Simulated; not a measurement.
**AlH2− (singlet): trial inputs and their diagnosis at distance Al1–H2 = 5.772 Å**

2 inputs are run for AlH2− (singlet) as typed; the log has to tell whether the result can be used and what must change.

Computed with an electronic-structure code, Gaussian basis. Level: the settings change from run to run.

17 further runs of the same task are left out: 13 that didn't finish, 4 set aside as unsound or not needed.

**1. What is computed**

The geometry derives from a PBE0/def2-TZVPD stationary point (not a proven minimum). One bond is set to the value named and the two fragments are kept rigid.

3 atoms, charge -1, spin multiplicity 1.

Atoms are counted from 1 here; the program's logs count them from 0.

Bond lengths: Al1–H3 1.697 Å.

**2. Input 1**

File in.yaml:

```yaml
crystal:
  periodic: [false, false, false]
  atoms:
    - {symbol: Al, position_ang: [0.000000, -0.178374, 0.102922]}
    - {symbol: H, position_ang: [0.000000, 3.787428, -4.090930]}
    - {symbol: H, position_ang: [0.000000, 0.987467, 1.335802]}
basis:
  gaussian: {orbitals: "6-31++G**"}
total_charge: -1
correlation: {active_space: {ras: {orbitals: [8, 0, 27], electrons: 17, max_holes: 2, max_particles: 2}, fixed_orbitals: true}}
```

On the command line:

```sh
$ dft run in.yaml --threads 1 --pin off --events-out ev --progress --plain --max-ram 2393MiB
```

The program printed:

```text
Functional definition: HF
  name "HF"
  cite "Fock, Z. Phys. 61, 126 (1930) doi:10.1007/BF01340294"
  parent pbe
  exchange = exact_x
  correlation = 0
293 factors; integrals over basis functions are off by at most 8.9e-4 eV
mean field evaluation 1: about -6609.3358 eV, gradient 1.1e1 eV
mean field evaluation 2: about -6609.3365 eV, gradient 1.1e1 eV
mean field evaluation 4: about -6610.4767 eV, gradient 7.1e-1 eV
mean field evaluation 8: about -6610.4828 eV, gradient 8.1e-4 eV
mean field -6610.48276091 eV, -242.9307607174 hartree, gradient 3.5e-6 eV, S^2 0.000000; 0 other end points of the search recorded, 0 dependent functions left out
reference -6610.48276091 eV, -242.9307607174 hartree; 8, 8 occupied and 27, 27 virtual orbitals, 293 factors
Error: 17 electrons in 35 orbitals form no window around the highest filled level of the reference
```

Run time: 0.12 s. Hardware: 1 thread of Arm Neoverse V1, shared host.

Diagnosis: The run stopped with an error. The electron count of the restricted space is wrong. Fix: count the correlated electrons again.

**3. Input 2**

File in.yaml:

```yaml
crystal:
  periodic: [false, false, false]
  atoms:
    - {symbol: Al, position_ang: [0.000000, -0.178374, 0.102922]}
    - {symbol: H, position_ang: [0.000000, 3.787428, -4.090930]}
    - {symbol: H, position_ang: [0.000000, 0.987467, 1.335802]}
basis:
  gaussian: {orbitals: 6-31G}
total_charge: -1
hamiltonian: {xc: r2scan}
correlation: {method: fic_mrcisd_q, electrons: outside_noble_gas, active_space: {window: {electrons: 2, orbitals: 2}}}
```

Launched as before.

The program printed:

```text
Error: invalid value for `correlation.active_space`: it starts from restricted Hartree–Fock orbitals; set hamiltonian.xc: hf without magnetization.spin_polarized
```

Wall time 0.03 s (1 thread of Arm Neoverse V1, shared host).

**Diagnosis.** The run was refused. An active space is asked on a functional's orbitals. Fix: start from Hartree-Fock.

**4. How the runs ended**

```
input                level                ended                                                cause    time
    1       CISD/6-31++G**  stopped by an error  the electron count of the restricted space is wrong  0.12 s
    2  MRCISD+Q(2,2)/6-31G              refused  an active space is asked on a functional's orbitals  0.03 s
```

1 stopped by an error, 1 refused.
